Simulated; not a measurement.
System: chalcopyrite AgGaSe₂. Method: RPBE (plane waves, PAW).

Settings: plane-wave cutoff 520 eV, 8×8×8 k mesh, Fermi–Dirac smearing 0.01 eV, no spin polarisation, scalar-relativistic PAW data made under PBE.

Shape and atoms are relaxed at each volume.

The direct gap at Γ against volume; x = 100 ln(V/26.865 Å³). One gap is withheld.

| V (Å³/atom) | x | gap (eV) |
|---|---|---|
| 25.790 | -4.08 | 0.364 |
| 26.328 | -2.02 | 0.319 |
| 26.865 | 0.00 | 0.280 |
| 27.402 | 1.98 | 0.243 |
| 27.939 | 3.92 | ? |

Q: Fit a straight line to the rows shown, give the volume deformation potential and predict the withheld gap.

A: Means of the 4 rows: x̄ = -1.030, ȳ = 0.3015 eV. Σ(x − x̄)(y − ȳ) = -0.4062 and Σ(x − x̄)² = 20.404, so the slope is -0.0199 eV per unit of x, and dE_g/d ln V = -2.0 eV. At x = 3.92: 0.3015 + (-0.0199) × (3.92 − (-1.030)) = 0.203 eV. The run gives 0.209 eV, 0.006 eV above the line, as the curve bends the same way over all rows.

Measured, for comparison: band gap 1.83 eV (temperature not stated, not corrected to a static lattice, direct or pseudo-direct at Γ; as tabulated in Ghosh et al. (2024), arXiv:2401.16805).

Spin–orbit coupling is not included.

Note: the relaxed cell is over a tenth larger in volume than the published one, as RPBE overestimates the volumes of such crystals. The gap falls with volume, so this lowers it further.
